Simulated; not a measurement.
With the unnamed program at the r²SCAN level (PAW), NaI in the rock salt structure (Fm-3m) relaxes to a = 6.460 Å. Na has 6 nearest neighbours from 3.23 Å (octahedral); I has 6 nearest neighbours from 3.23 Å (octahedral). Its formation energy from the elements is -143 kJ/mol of atoms, with no fitted shifts.

It is gapped at this level: 4.45 eV (direct). The valence maximum lies at Γ and the conduction minimum at Γ. The screened hybrid HSE06 puts the gap at 4.69 eV. Gap from r²SCAN with spin–orbit coupling: 4.12 eV. Electrons at the band edge weigh 0.28 mₑ (isotropic).

The bulk modulus is 17.2 GPa. Bader charges are Na +0.87, I -0.87 e.

Measured, for comparison: gap (eV) 5.90 [temperature not stated; as given in arXiv:2211.14644] against 4.45 (4.12 with spin–orbit coupling); HSE06 4.69; a (Å) 6.409 [0 K or low temperature; as given in Klaus Doll, Hermann Stoll, Physical review. B, Condensed matter (1998), arXiv:cond-mat/9801031] against 6.460; B₀ (GPa) 17.9 [0 K or low temperature; 4 K; as given in Klaus Doll, Hermann Stoll, Physical review. B, Condensed matter (1998), arXiv:cond-mat/9801031] against 17.2. The calculation is for a static lattice.

The cell was relaxed with r²SCAN under the symmetry of its start. The references are the lowest solids computed at this level, not always the standard phases. Spin–orbit coupling is left out wherever it is not named.

Potentials: the later of the program's two PAW sets.
